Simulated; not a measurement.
# Al2+ (doublet): one geometry, many settings

What do other methods and options give for Al2+ (doublet) at this geometry, and how long do they take?

Computed with an electronic-structure code, Gaussian basis. Level: the settings change from run to run.

10 further runs of the same task are left out: 4 that didn't finish, 6 set aside as unsound or not needed.

**1. The geometry**

The geometry is a PBE0/def2-TZVP stationary point (not a proven minimum) of the parent state, kept for this charge and spin.

2 atoms, charge 1, spin multiplicity 2.

Atoms are counted from 1 here; the program's logs count them from 0.

No contacts short enough for the rule that draws bonds.

**2. BCCD(T) on ROHF/cc-pVDZ**

Input file in.yaml:

```yaml
crystal:
  periodic: [false, false, false]
  atoms:
    - {symbol: Al, position_ang: [0.000000, 0.000000, 0.000000]}
    - {symbol: Al, position_ang: [0.000000, 0.000000, 3.031047]}
basis:
  gaussian: {orbitals: cc-pVDZ}
total_charge: 1
magnetization: {spin_polarized: false, initial_magnetization: 1}
hamiltonian: {pseudopotentials: {relativity: scalar}}
correlation: {method: bccd_t, electrons: valence, diis_vectors: 1}
scf: {lower_state_search: light}
output: {forces: true}
```

Launch:

```
$ dft run in.yaml --threads 1 --pin off --events-out ev --progress --plain --max-ram 2176MiB
```

Log, cut to the lines that bear on the results:

```text
Functional definition: HF
  name "HF"
  cite "Fock, Z. Phys. 61, 126 (1930) doi:10.1007/BF01340294"
  parent pbe
[...]
364 factors; integrals over basis functions are off by at most 1.1e-3 eV
[...]
mean field -13180.26323878 eV, -484.3657401220 hartree, gradient 6.5e-6 eV, S^2 0.750000; 12 other end points of the search recorded, 0 dependent functions left out
[...]
determinant -13180.26323878 eV, -484.3657401220 hartree, with singles and doubles -13182.89116073 eV, -484.4623144721 hartree
determinant -13179.61944170 eV, -484.3420810154 hartree, with singles and doubles -13182.28429060 eV, -484.4400124063 hartree
determinant -13177.77553025 eV, -484.2743185194 hartree, with singles and doubles -13180.69324594 eV, -484.3815425935 hartree
10 core orbitals not correlated: weight in the atoms' cores, before any rotation towards them, 1.000 or more for the frozen orbitals, at most 0.000 for the correlated occupied ones
reference -13180.26323878 eV, -484.3657401220 hartree; 3, 2 occupied and 23, 24 virtual orbitals, 364 factors
second order -1.75353790 eV of doubles, -0.08814587 eV of singles
cycle   1  -2.63422241 eV  change   -6.3e-3 eV  update   3.9e-3
[...]
cycle  14  -2.63103287 eV  change    2.5e-8 eV  update   1.8e-7
perturbative correction -0.05544617 eV, -0.0020376092 hartree
[...]
Total energy: -13182.94971783 eV, -484.4644664060 hartree
Relativity: scalar
Atom 0 at     0.000000     0.000000     0.000000 Å, force    -0.000000    -0.000000    -0.401515 eV/Å
Atom 1 at     0.000000     0.000000     3.031047 Å, force    -0.000000     0.000000     0.401515 eV/Å
Dipole moment:     0.000000    -0.000000    -0.000000 e Å
```

Wall time 2.1 s (1 thread of Arm Neoverse V1, shared host).

From the report: correlation -2.6865 eV; largest double amplitude 0.09.

**3. MP2 on ROHF/6-31G**

Input file in.yaml:

```yaml
crystal:
  periodic: [false, false, false]
  atoms:
    - {symbol: Al, position_ang: [0.000000, 0.000000, 0.000000]}
    - {symbol: Al, position_ang: [0.000000, 0.000000, 3.031047]}
basis:
  gaussian: {orbitals: 6-31G, fitting: {mean_field: def2-universal-jkfit}}
total_charge: 1
magnetization: {spin_polarized: false, initial_magnetization: 1}
correlation: {method: mp2, electrons: outside_noble_gas}
scf: {lower_state_search: off}
output: {forces: true}
```

Same command.

Log, cut to the lines that bear on the results:

```text
Functional definition: HF
  name "HF"
  cite "Fock, Z. Phys. 61, 126 (1930) doi:10.1007/BF01340294"
  parent pbe
[...]
256 factors; integrals over basis functions are off by at most 8.0e-4 eV
[...]
mean field -13157.67631367 eV, -483.5356859340 hartree, gradient 8.7e-7 eV, S^2 0.750000; 0 other end points of the search recorded, 0 dependent functions left out
10 core orbitals not correlated: weight in the atoms' cores, before any rotation towards them, 1.000 or more for the frozen orbitals, at most 0.000 for the correlated occupied ones
reference -13157.67631367 eV, -483.5356859340 hartree; 3, 2 occupied and 13, 14 virtual orbitals, 256 factors
second order -1.15884622 eV of doubles, -0.08038189 eV of singles
[...]
Total energy: -13158.91554177 eV, -483.5812267269 hartree
Atom 0 at     0.000000     0.000000     0.000000 Å, force    -0.000000    -0.000000    -0.538253 eV/Å
Atom 1 at     0.000000     0.000000     3.031047 Å, force     0.000000     0.000000     0.538253 eV/Å
Dipole moment:    -0.000000     0.000000    -0.000000 e Å
Checks for a lower state left out: starts, cluster_reference, orbital_swaps, neighbouring_geometries, increment
```

Run time: 0.15 s. Hardware: 1 thread of Arm Neoverse V1, shared host.

**4. BCCD(T)/cc-pVDZ**

Input file in.yaml:

```yaml
crystal:
  periodic: [false, false, false]
  atoms:
    - {symbol: Al, position_ang: [0.000000, 0.000000, 0.000000]}
    - {symbol: Al, position_ang: [0.000000, 0.000000, 3.031047]}
basis:
  gaussian: {orbitals: cc-pVDZ}
total_charge: 1
magnetization: {spin_polarized: true, initial_magnetization: 1}
hamiltonian: {xc: {name: PBE}}
correlation: {method: bccd_t, electrons: all}
output: {forces: true}
```

Launched as before.

Log, cut to the lines that bear on the results:

```text
Functional definition: PBE
  name "PBE"
  cite "Perdew, Burke & Ernzerhof, Phys. Rev. Lett. 77, 3865 (1996) doi:10.1103/PhysRevLett.77.3865"
  parent pbe
[...]
364 factors; integrals over basis functions are off by at most 1.1e-3 eV
[...]
mean field -13177.95042058 eV, -484.2807456208 hartree, gradient 5.3e-6 eV, S^2 0.758108; 7 other end points of the search recorded, 0 dependent functions left out
reference -13158.69470454 eV, -483.5731111083 hartree; 13, 12 occupied and 23, 24 virtual orbitals, 364 factors
second order -2.02379210 eV of doubles, -0.19812077 eV of singles
cycle   1  -2.65767248 eV  change   -4.4e-1 eV  update   7.7e-2
[...]
cycle  13  -2.92328030 eV  change    3.0e-7 eV  update   1.9e-7
perturbative correction -0.06514264 eV, -0.0023939478 hartree
[...]
Total energy: -13161.68312748 eV, -483.6829336256 hartree
Atom 0 at     0.000000     0.000000     0.000000 Å, force    -0.000000    -0.000000    -0.384161 eV/Å
Atom 1 at     0.000000     0.000000     3.031047 Å, force    -0.000000     0.000000     0.384162 eV/Å
Dipole moment:    -0.000000    -0.000000    -0.000000 e Å
```

It took 12 s on 1 thread of Arm Neoverse V1, shared host.

From the report: ⟨S²⟩ of the determinant 0.758 (pure doublet: 0.75); correlation -2.9884 eV; largest double amplitude 0.09.

**5. CISD/cc-pVDZ**

Input file in.yaml:

```yaml
crystal:
  periodic: [false, false, false]
  atoms:
    - {symbol: Al, position_ang: [0.000000, 0.000000, 0.000000]}
    - {symbol: Al, position_ang: [0.000000, 0.000000, 3.031047]}
basis:
  gaussian: {orbitals: cc-pVDZ}
total_charge: 1
magnetization: {spin_polarized: false, initial_magnetization: 1}
correlation: {active_space: {ras: {orbitals: [12, 1, 23], electrons: 25, max_holes: 2, max_particles: 2}, fixed_orbitals: true}}
```

Launched as before.

Log:

```text
Functional definition: HF
  name "HF"
  cite "Fock, Z. Phys. 61, 126 (1930) doi:10.1007/BF01340294"
  parent pbe
  exchange = exact_x
  correlation = 0
364 factors; integrals over basis functions are off by at most 1.1e-3 eV
mean field evaluation 1: about -13158.6497 eV, gradient 2.6e0 eV
mean field evaluation 2: about -13158.6770 eV, gradient 2.6e0 eV
mean field evaluation 4: about -13158.7498 eV, gradient 1.7e-1 eV
mean field evaluation 8: about -13158.7511 eV, gradient 1.1e-6 eV
mean field evaluation 16: about -13158.1075 eV, gradient 3.4e-4 eV
mean field evaluation 32: about -13158.4164 eV, gradient 1.5e0 eV
mean field evaluation 64: about -13158.0988 eV, gradient 1.8e-1 eV
mean field -13158.75108694 eV, -483.5751831231 hartree, gradient 6.6e-6 eV, S^2 0.750000; 11 other end points of the search recorded, 0 dependent functions left out
reference -13158.75108694 eV, -483.5751831231 hartree; 13, 12 occupied and 23, 24 virtual orbitals, 364 factors
state -13161.46005837 eV, -483.6747359869 hartree
Total energy: -13161.46005837 eV, -483.6747359869 hartree
```

Run time: 14 s. Hardware: 1 thread of Arm Neoverse V1, shared host.

From the report: 26,339 determinants.

**6. MRCISD+Q(relaxed)(1,9)/6-31G**

Input file in.yaml:

```yaml
crystal:
  periodic: [false, false, false]
  atoms:
    - {symbol: Al, position_ang: [0.000000, 0.000000, 0.000000]}
    - {symbol: Al, position_ang: [0.000000, 0.000000, 3.031047]}
basis:
  gaussian: {orbitals: 6-31G}
total_charge: 1
magnetization: {spin_polarized: false, initial_magnetization: 1}
hamiltonian: {pseudopotentials: {relativity: none}}
correlation: {method: fic_mrcisd_q_relaxed, electrons: outside_noble_gas, active_space: {window: {electrons: 1, orbitals: 9}}}
accuracy: high
```

The command is unchanged.

Log, cut to the lines that bear on the results:

```text
Functional definition: HF
  name "HF"
  cite "Fock, Z. Phys. 61, 126 (1930) doi:10.1007/BF01340294"
  parent pbe
[...]
510 factors; integrals over basis functions are off by at most 2.5e-9 eV
[...]
mean field -13157.67628593 eV, -483.5356849148 hartree, gradient 2.8e-8 eV, S^2 0.750000; 9 other end points of the search recorded, 0 dependent functions left out
reference -13157.67628593 eV, -483.5356849148 hartree; 13, 12 occupied and 13, 14 virtual orbitals, 510 factors
state -13157.67628593 eV, -483.5356849148 hartree
contracted CI cycle   1: correlation 0.00000000 eV, 0.0000000000 hartree, residual 5.89e0 eV
contracted CI cycle   2: correlation -1.74607487 eV, -0.0641670679 hartree, residual 1.55e0 eV
contracted CI cycle   3: correlation -1.87869159 eV, -0.0690406427 hartree, residual 4.80e-1 eV
contracted CI cycle   4: correlation -1.88963254 eV, -0.0694427149 hartree, residual 1.30e-1 eV
[...]
contracted CI cycle   7: correlation -1.89057582 eV, -0.0694773797 hartree, residual 5.72e-3 eV
contracted CI cycle   8: correlation -1.89057779 eV, -0.0694774522 hartree, residual 2.02e-3 eV
contracted CI cycle   9: correlation -1.89057798 eV, -0.0694774592 hartree, residual 5.00e-4 eV
contracted CI cycle  10: correlation -1.89057799 eV, -0.0694774596 hartree, residual 1.47e-4 eV
contracted CI cycle  11: correlation -1.89057799 eV, -0.0694774596 hartree, residual 3.90e-5 eV
contracted CI cycle  12: correlation -1.89057799 eV, -0.0694774597 hartree, residual 9.60e-6 eV
contracted CI cycle  13: correlation -1.89057799 eV, -0.0694774597 hartree, residual 2.37e-6 eV
contracted CI cycle  14: correlation -1.89057799 eV, -0.0694774597 hartree, residual 6.70e-7 eV
contracted CI cycle  15: correlation -1.89057799 eV, -0.0694774597 hartree, residual 1.66e-7 eV
state -13157.67628593 eV, -483.5356849148 hartree; corrected -13159.78475808 eV, -483.6131698369 hartree
WARN: 8 active orbitals are nearly empty or full. The corrections depend on them more than the energy does, and are more stable in an active space without them
Total energy: -13159.78475808 eV, -483.6131698369 hartree
```

It took 3 s on 1 thread of Arm Neoverse V1, shared host; peak memory 0.31 GiB.

From the report: 3 determinants; active occupations 1.00, 0.00, 0.00, 0.00, 0.00, 0.00, 0.00, 0.00, 0.00. The report marks this result as in doubt.

**7. CCSDT(Q)/B on UHF/def2-SVPD**

Input file in.yaml:

```yaml
crystal:
  periodic: [false, false, false]
  atoms:
    - {symbol: Al, position_ang: [0.000000, 0.000000, 0.000000]}
    - {symbol: Al, position_ang: [0.000000, 0.000000, 3.031047]}
basis:
  gaussian: {orbitals: def2-SVPD}
total_charge: 1
magnetization: {spin_polarized: true, initial_magnetization: 1}
correlation: {method: ccsdt_q_b, electrons: outside_noble_gas}
scf: {lower_state_search: off}
```

Launched as before.

Log, cut to the lines that bear on the results:

```text
Functional definition: HF
  name "HF"
  cite "Fock, Z. Phys. 61, 126 (1930) doi:10.1007/BF01340294"
  parent pbe
[...]
688 factors; integrals over basis functions are off by at most 1.0e-7 eV
[...]
mean field -13154.44887569 eV, -483.4170797758 hartree, gradient 3.3e-6 eV, S^2 0.813790; 0 other end points of the search recorded, 0 dependent functions left out
10 core orbitals not correlated: weight in the atoms' cores, before any rotation towards them, 1.000 or more for the frozen orbitals, at most 0.000 for the correlated occupied ones
reference -13154.44887569 eV, -483.4170797758 hartree; 3, 2 occupied and 35, 36 virtual orbitals, 688 factors
second order -1.62875211 eV of doubles, -0.00000000 eV of singles
cycle   1  -2.08644012 eV  change   -4.6e-1 eV  update   8.6e-2
[...]
cycle  15  -2.47435853 eV  change    4.9e-7 eV  update   4.4e-7
perturbative correction -0.00195937 eV, -0.0000720055 hartree
Total energy: -13156.92519359 eV, -483.5080827802 hartree
Checks for a lower state left out: stability, starts, cluster_reference, orbital_swaps, neighbouring_geometries, increment
```

Run time: 11 s. Hardware: 1 thread of Arm Neoverse V1, shared host.

From the report: ⟨S²⟩ of the determinant 0.814 (pure doublet: 0.75); correlation -2.4763 eV; T1 0.027; largest double amplitude 0.09.

**8. The runs in one table**

 † marks a result that the program doubts.

| level | correlated | functions | energy (eV) | time |
| --- | --- | --- | --- | --- |
| BCCD(T) on ROHF/cc-pVDZ (relativity set) | valence | 36 | -13182.9497 | 2.1 s |
| MP2 on ROHF/6-31G | outside noble gas | 26 | -13158.9155 | 0.15 s |
| BCCD(T)/cc-pVDZ (on PBE orbitals) | all | 36 | -13161.6831 | 12 s |
| CISD/cc-pVDZ | all | 36 | -13161.4601 | 14 s |
| MRCISD+Q(relaxed)(1,9)/6-31G † | outside noble gas | 26 | -13159.7848 | 3 s |
| CCSDT(Q)/B on UHF/def2-SVPD | outside noble gas | 48 | -13156.9252 | 11 s |

**9. Outcome**

```
quantity                      value
    runs                          6
quickest  MP2 on ROHF/6-31G, 0.15 s
 slowest         CISD/cc-pVDZ, 14 s
```

**Reading.** Total energies in different bases, with other cores or another treatment of relativity can't be set against each other. CISD/cc-pVDZ took 90 times as long as MP2 on ROHF/6-31G; the jobs differ in more than the method.
